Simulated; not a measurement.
In plane-wave PAW PBE, BaO in the rock salt structure (Fm-3m) relaxes to a = 5.573 Å. Ba has 6 nearest neighbours from 2.79 Å (octahedral); O has 6 nearest neighbours from 2.79 Å (octahedral). Against the elements it lies at -2.51 eV/atom, with no fitted shifts.

It is gapped at this level: 2.10 eV (direct). The valence maximum lies at X and the conduction minimum at X (3 equivalent valleys). The screened hybrid HSE06 puts the gap at 3.37 eV. Gap from PBE with spin–orbit coupling: 2.06 eV. The electron mass is 0.40, 0.40, 1.2 mₑ (principal values). The hole mass is 0.43, 3.9, 3.9 mₑ (principal values).

The bulk modulus is 69.1 GPa. The relaxed-ion elastic constants in GPa are C11 = 115, C12 = 46.0, C44 = 35.6. The elastic constants imply a Debye temperature near 291 K. Perturbation theory gives ε∞ = 4.18. Letting the ions move raises it to ε0 = 122. Born charges are Ba +2.73, O -2.73 e. The phonon dispersion is stable (no imaginary branch). Without the LO–TO term the highest mode at Γ lies at 8.8 meV. Bader charges are Ba +1.43, O -1.43 e.

Measured, for comparison: gap (eV) 4.40 [temperature not stated; as given in arXiv:2211.14644] against 2.10 (2.06 with spin–orbit coupling); HSE06 3.37; a (Å) 5.540 [room temperature; 300 K; as given in Juan A. Santana, Jaron T. Krogel, Paul R. C. Kent et al., The Journal of Chemical Physics (2016), arXiv:1608.06321] against 5.573; B₀ (GPa) 74.1 [room temperature; 300 K; as given in Juan A. Santana, Jaron T. Krogel, Paul R. C. Kent et al., The Journal of Chemical Physics (2016), arXiv:1608.06321] against 69.1. The calculation is for a static lattice.

Symmetry was held in the PBE relaxation. The references are the lowest solids computed at this level, not always the standard phases (solids in place of the gases). Spin–orbit coupling is left out wherever it is not named.

Potentials: the later of the program's two PAW sets.
